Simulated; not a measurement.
Problem. Mo (bcc (W type), Im-3m) is relaxed with LDA in a plane-wave PAW code. What lattice parameters of the conventional cell result?

Solution. a = 3.111 Å.

Measured, for comparison: a (Å) 3.141 [static lattice; 0 K; as given in Daniel Mejia-Rodriguez, S. B. Trickey, Physical review. B. (2018), arXiv:1807.09216] against 3.111. The calculation is for a static lattice.

Symmetry was held in the LDA relaxation. The run is not spin-polarised.

Potentials: the later of the program's two PAW sets.
